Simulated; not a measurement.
# Al₂H (quartet): from Hartree-Fock to the top rungs at distance Al1–H3 = 1.583 Å, 6-31G, part 2 of 2

Gaussian basis; 6-31G, core rule «outside noble gas», up to 10 orbitals frozen.

## Step 13: CASSCF and NEVPT2, 5 electrons in 5 orbitals

in.yaml

```yaml
crystal:
  periodic: [false, false, false]
  atoms:
    - {symbol: Al, position_ang: [0.000000, 0.000000, 0.259056]}
    - {symbol: Al, position_ang: [0.000000, 0.000000, -2.101360]}
    - {symbol: H, position_ang: [0.000000, 0.000000, 1.842303]}
basis:
  gaussian: {orbitals: 6-31G}
magnetization: {spin_polarized: false, initial_magnetization: 3}
correlation: {method: sc_nevpt2, electrons: outside_noble_gas, active_space: {window: {electrons: 5, orbitals: 5}}}
```

The run is started by

```console
> dft run in.yaml --threads 1 --pin off --events-out ev --progress --plain --max-ram 2393MiB
```

What it wrote, cut to the lines that bear on the results:

```text
Functional definition: HF
  name "HF"
  cite "Fock, Z. Phys. 61, 126 (1930) doi:10.1007/BF01340294"
  parent pbe
[...]
308 factors; integrals over basis functions are off by at most 1.4e-4 eV
[...]
mean field -13178.09912300 eV, -484.2862103338 hartree, gradient 2.7e-6 eV, S^2 3.750000; 2 other end points of the search recorded, 0 dependent functions left out
reference -13178.09912300 eV, -484.2862103338 hartree; 15, 12 occupied and 13, 16 virtual orbitals, 308 factors
state -13178.53843640 eV, -484.3023548035 hartree
state -13178.53843640 eV, -484.3023548035 hartree; corrected -13179.47015285 eV, -484.3365947517 hartree
state -13178.33096315 eV, -484.2947303024 hartree
state -13178.33096315 eV, -484.2947303024 hartree; corrected -13179.46489007 eV, -484.3364013480 hartree
state -13178.53843640 eV, -484.3023548035 hartree; corrected -13179.47015285 eV, -484.3365947517 hartree
Total energy: -13179.47015285 eV, -484.3365947517 hartree
```

Wall time 4 s (1 thread of Intel Xeon at 2.50GHz, shared host).

From the report: 11 determinants; active occupations 1.97, 1.00, 1.00, 1.00, 0.03.

## Step 14: CASSCF and MRCISD+Q, 7 electrons in 9 orbitals

Changes to in.yaml since step 13:

```diff
@@ -9,2 +9,2 @@
 magnetization: {spin_polarized: false, initial_magnetization: 3}
-correlation: {method: sc_nevpt2, electrons: outside_noble_gas, active_space: {window: {electrons: 5, orbitals: 5}}}
+correlation: {method: fic_mrcisd_q, electrons: outside_noble_gas, active_space: {window: {electrons: 7, orbitals: 9}, shells: [{species: Al, l: s, shell: 3}, {species: Al, l: p, shell: 3}, {species: H, l: s, shell: 1}]}}
```

The command is unchanged.

What it wrote, cut to the lines that bear on the results:

```text
Functional definition: HF
  name "HF"
  cite "Fock, Z. Phys. 61, 126 (1930) doi:10.1007/BF01340294"
  parent pbe
[...]
538 factors; integrals over basis functions are off by at most 1.0e-7 eV
[...]
mean field -13178.09924060 eV, -484.2862146557 hartree, gradient 3.2e-6 eV, S^2 3.750000; 2 other end points of the search recorded, 0 dependent functions left out
reference -13178.09924060 eV, -484.2862146557 hartree; 15, 12 occupied and 13, 16 virtual orbitals, 538 factors
state -13179.60890150 eV, -484.3416936703 hartree
contracted CI cycle   1: correlation 0.00000000 eV, 0.0000000000 hartree, residual 3.56e0 eV
contracted CI cycle   2: correlation -0.43041495 eV, -0.0158174576 hartree, residual 8.50e-1 eV
contracted CI cycle   3: correlation -0.45188420 eV, -0.0166064379 hartree, residual 2.05e-1 eV
contracted CI cycle   4: correlation -0.45297044 eV, -0.0166463567 hartree, residual 6.10e-2 eV
contracted CI cycle   5: correlation -0.45304214 eV, -0.0166489914 hartree, residual 1.49e-2 eV
contracted CI cycle   6: correlation -0.45304733 eV, -0.0166491823 hartree, residual 3.78e-3 eV
contracted CI cycle   7: correlation -0.45304768 eV, -0.0166491950 hartree, residual 1.01e-3 eV
state -13179.60890150 eV, -484.3416936703 hartree; corrected -13180.07074563 eV, -484.3586661291 hartree
Total energy: -13180.07074563 eV, -484.3586661291 hartree
Checks for a lower state left out: starts, orbital_swaps
```

It took 13 s on 1 thread of Intel Xeon at 2.50GHz, shared host; peak memory 0.33 GiB.

From the report: 1,184 determinants; active occupations 1.96, 1.94, 1.00, 0.98, 0.98, 0.04, 0.04, 0.04, 0.01.

## Step 15: CASSCF and MRCISD+Q(relaxed), 7 electrons in 9 orbitals

in.yaml

```yaml
crystal:
  periodic: [false, false, false]
  atoms:
    - {symbol: Al, position_ang: [0.000000, 0.000000, 0.259056]}
    - {symbol: Al, position_ang: [0.000000, 0.000000, -2.101360]}
    - {symbol: H, position_ang: [0.000000, 0.000000, 1.842303]}
basis:
  gaussian: {orbitals: 6-31G}
magnetization: {spin_polarized: false, initial_magnetization: 3}
correlation: {method: fic_mrcisd_q_relaxed, electrons: outside_noble_gas, active_space: {window: {electrons: 7, orbitals: 9}, shells: [{species: Al, l: s, shell: 3}, {species: Al, l: p, shell: 3}, {species: H, l: s, shell: 1}]}}
```

The command is unchanged.

What it wrote, cut to the lines that bear on the results:

```text
Functional definition: HF
  name "HF"
  cite "Fock, Z. Phys. 61, 126 (1930) doi:10.1007/BF01340294"
  parent pbe
[...]
538 factors; integrals over basis functions are off by at most 1.0e-7 eV
[...]
mean field -13178.09924060 eV, -484.2862146557 hartree, gradient 3.2e-6 eV, S^2 3.750000; 2 other end points of the search recorded, 0 dependent functions left out
reference -13178.09924060 eV, -484.2862146557 hartree; 15, 12 occupied and 13, 16 virtual orbitals, 538 factors
state -13179.60890150 eV, -484.3416936703 hartree
contracted CI cycle   1: correlation -0.00000000 eV, -0.0000000000 hartree, residual 3.56e0 eV
contracted CI cycle   2: correlation -0.43041495 eV, -0.0158174576 hartree, residual 9.42e-1 eV
contracted CI cycle   3: correlation -0.45454799 eV, -0.0167043304 hartree, residual 3.74e-1 eV
contracted CI cycle   4: correlation -0.45819075 eV, -0.0168381994 hartree, residual 1.38e-1 eV
contracted CI cycle   5: correlation -0.45875959 eV, -0.0168591040 hartree, residual 6.39e-2 eV
contracted CI cycle   6: correlation -0.45888013 eV, -0.0168635339 hartree, residual 3.16e-2 eV
contracted CI cycle   7: correlation -0.45891183 eV, -0.0168646985 hartree, residual 1.75e-2 eV
contracted CI cycle   8: correlation -0.45892193 eV, -0.0168650699 hartree, residual 9.85e-3 eV
contracted CI cycle   9: correlation -0.45892446 eV, -0.0168651629 hartree, residual 4.88e-3 eV
contracted CI cycle  10: correlation -0.45892504 eV, -0.0168651841 hartree, residual 2.14e-3 eV
contracted CI cycle  11: correlation -0.45892516 eV, -0.0168651885 hartree, residual 9.21e-4 eV
state -13179.60890150 eV, -484.3416936703 hartree; corrected -13180.07695188 eV, -484.3588942046 hartree
Total energy: -13180.07695188 eV, -484.3588942046 hartree
Checks for a lower state left out: starts, orbital_swaps
```

Wall time 17 s (1 thread of Intel Xeon at 2.50GHz, shared host); peak memory 0.33 GiB.

From the report: 1,184 determinants; active occupations 1.96, 1.94, 1.00, 0.98, 0.98, 0.04, 0.04, 0.04, 0.01.

## Step 16: CASSCF and NEVPT2, 7 electrons in 9 orbitals

in.yaml

```yaml
crystal:
  periodic: [false, false, false]
  atoms:
    - {symbol: Al, position_ang: [0.000000, 0.000000, 0.259056]}
    - {symbol: Al, position_ang: [0.000000, 0.000000, -2.101360]}
    - {symbol: H, position_ang: [0.000000, 0.000000, 1.842303]}
basis:
  gaussian: {orbitals: 6-31G}
magnetization: {spin_polarized: false, initial_magnetization: 3}
correlation: {method: sc_nevpt2, electrons: outside_noble_gas, active_space: {window: {electrons: 7, orbitals: 9}, shells: [{species: Al, l: s, shell: 3}, {species: Al, l: p, shell: 3}, {species: H, l: s, shell: 1}]}}
```

The command is unchanged.

What it wrote:

```text
Functional definition: HF
  name "HF"
  cite "Fock, Z. Phys. 61, 126 (1930) doi:10.1007/BF01340294"
  parent pbe
  exchange = exact_x
  correlation = 0
538 factors; integrals over basis functions are off by at most 1.0e-7 eV
mean field evaluation 1: about -13177.1537 eV, gradient 5.6e0 eV
mean field evaluation 2: about -13177.1652 eV, gradient 5.7e0 eV
mean field evaluation 4: about -13177.9802 eV, gradient 1.3e0 eV
mean field evaluation 8: about -13178.0958 eV, gradient 2.8e-1 eV
mean field evaluation 16: about -13177.9506 eV, gradient 1.1e0 eV
mean field -13178.09924060 eV, -484.2862146557 hartree, gradient 3.2e-6 eV, S^2 3.750000; 2 other end points of the search recorded, 0 dependent functions left out
reference -13178.09924060 eV, -484.2862146557 hartree; 15, 12 occupied and 13, 16 virtual orbitals, 538 factors
state -13179.60890150 eV, -484.3416936703 hartree
state -13179.60890150 eV, -484.3416936703 hartree; corrected -13179.92120147 eV, -484.3531704825 hartree
Total energy: -13179.92120147 eV, -484.3531704825 hartree
Checks for a lower state left out: starts, orbital_swaps
```

Run time: 9 s. Hardware: 1 thread of Intel Xeon at 2.50GHz, shared host.

From the report: 1,184 determinants; active occupations 1.96, 1.94, 1.00, 0.98, 0.98, 0.04, 0.04, 0.04, 0.01.

## Step 17: Full CI

in.yaml

```yaml
crystal:
  periodic: [false, false, false]
  atoms:
    - {symbol: Al, position_ang: [0.000000, 0.000000, 0.259056]}
    - {symbol: Al, position_ang: [0.000000, 0.000000, -2.101360]}
    - {symbol: H, position_ang: [0.000000, 0.000000, 1.842303]}
basis:
  gaussian: {orbitals: 6-31G}
magnetization: {spin_polarized: false, initial_magnetization: 3}
correlation: {method: fci, electrons: outside_noble_gas}
```

The command is unchanged.

What it wrote:

```text
Functional definition: HF
  name "HF"
  cite "Fock, Z. Phys. 61, 126 (1930) doi:10.1007/BF01340294"
  parent pbe
  exchange = exact_x
  correlation = 0
538 factors; integrals over basis functions are off by at most 1.0e-7 eV
mean field evaluation 1: about -13177.1537 eV, gradient 5.6e0 eV
mean field evaluation 2: about -13177.1652 eV, gradient 5.7e0 eV
mean field evaluation 4: about -13177.9802 eV, gradient 1.3e0 eV
mean field evaluation 8: about -13178.0958 eV, gradient 2.8e-1 eV
mean field evaluation 16: about -13177.9506 eV, gradient 1.1e0 eV
mean field -13178.09924060 eV, -484.2862146557 hartree, gradient 3.2e-6 eV, S^2 3.750000; 2 other end points of the search recorded, 0 dependent functions left out
mean field evaluation 32: about -13178.1495 eV, gradient 1.4e-2 eV
10 core orbitals not correlated: weight in the atoms' cores, before any rotation towards them, 1.000 or more for the frozen orbitals, at most 0.000 for the correlated occupied ones
reference -13178.09924060 eV, -484.2862146557 hartree; 5, 2 occupied and 13, 16 virtual orbitals, 538 factors
state -13180.07523549 eV, -484.3588311285 hartree
Total energy: -13180.07523549 eV, -484.3588311285 hartree
```

It took 13 s on 1 thread of Intel Xeon at 2.50GHz, shared host.

From the report: 331,072 determinants, symmetry A2.

## Step 18: Natural occupations

Natural occupations of the FCI state about the gap (report; correlated orbitals 1 to 10): 1.957, 1.932, 0.999, 0.973, 0.973, 0.046, 0.041, 0.041, 0.014, 0.007. The count of effectively unpaired electrons, Σ n²(2 − n)², is 3.04; a single determinant of this spin has 3.

## Step 19: The ladder

The yardstick is full CI for this spin, exact in this basis with these frozen cores. Rows without a time come out of other runs: HF, MP2 and CCSD of CCSD(T), CCSDT of CCSDT(Q), CASSCF and MRCISD of the multireference runs.

Differences are taken before rounding.

```tsv
method	energy from the lowest RHF (meV)	from FCI (meV)	time
RHF	0.0	+1976.1	
UHF	-50.3	+1925.8	
RMP2	-1318.1	+658.0	
UMP2	-1327.7	+648.4	
CISD	-1832.2	+143.9	3.5 s
RCCSD	-1896.1	+80.0	
UCCSD	-1898.0	+78.2	
RCCSD(T)	-1946.1	+30.0	3.6 s
UCCSD(T)	-1946.7	+29.4	3.1 s
BCCD(T)	-1946.0	+30.1	3.5 s
RCCSDT	-1968.0	+8.1	
UCCSDT	-1968.3	+7.8	
CISDTQ	-1973.7	+2.4	20 s
RCCSDT(Q)	-1973.4	+2.7	8 s
UCCSDT(Q)	-1973.6	+2.6	8.5 s
RCCSDTQ	-1975.8	+0.3	42 s
UCCSDTQ	-1976.0	+0.1	42 s
CASSCF pair	-439.3	+1536.8	
NEVPT2 pair	-1371.0	+605.1	4 s
MRCISD pair	-1846.3	+129.8	
MRCISD+Q pair	-1962.6	+13.5	8.6 s
CASSCF valence	-1509.8	+466.3	
NEVPT2 valence	-1822.1	+154.0	9 s
MRCISD valence	-1962.8	+13.3	
MRCISD+Q valence	-1971.6	+4.5	13 s
MRCISD+Q(relaxed) valence	-1977.8	-1.7	17 s
FCI	-1976.1	0	13 s
```

Among the levels timed on like hardware and quicker than the yardstick, those that no quicker one beats, quickest first: UCCSD(T) (3.1 s, +29.4 meV); RCCSDT(Q) (8 s, +2.7 meV); UCCSDT(Q) (8.5 s, +2.6 meV).

## Step 20: What came out

This closing draws on all 2 parts.

| quantity | value |
| --- | --- |
| FCI below the RHF energy | -1.9761 eV |
| RMP2 from FCI | +658.0 meV |
| UMP2 from FCI | +648.4 meV |
| RCCSD from FCI | +80.0 meV |
| RCCSD(T) from FCI | +30.0 meV |
| UCCSD(T) from FCI | +29.4 meV |
| RCCSDT(Q) from FCI | +2.7 meV |
| UCCSDT(Q) from FCI | +2.6 meV |
| NEVPT2 pair from FCI | +605.1 meV |
| MRCISD+Q pair from FCI | +13.5 meV |
| NEVPT2 valence from FCI | +154.0 meV |
| levels within 1 kcal/mol (43 meV) | RCCSD(T), UCCSD(T), BCCD(T), RCCSDT, UCCSDT, CISDTQ, RCCSDT(Q), UCCSDT(Q), RCCSDTQ, UCCSDTQ, MRCISD+Q pair, MRCISD valence, MRCISD+Q valence, MRCISD+Q(relaxed) valence |
| T1 diagnostic | 0.040 |
| effectively unpaired electrons | 3.04 |

**Reading.** RCCSD(T) lands +30.0 meV from the yardstick (1.5 % of the correlation energy). The occupations are near whole numbers, but T1 = 0.040 shows that the orbitals relax strongly. Of the multireference levels listed MRCISD+Q(relaxed) valence comes nearest in total energy (-1.7 meV), which doesn't show that its space is the better one. These misses are within one basis, not against nature; the frozen cores of restricted and unrestricted runs differ, which can shift their rows.

For cost: UCCSDT(Q) gets within 2.6 meV in 8.5 s, where FCI took 13 s; the quickest level in the cost chart, UCCSD(T), takes 3.1 s and misses by 29.4 meV.
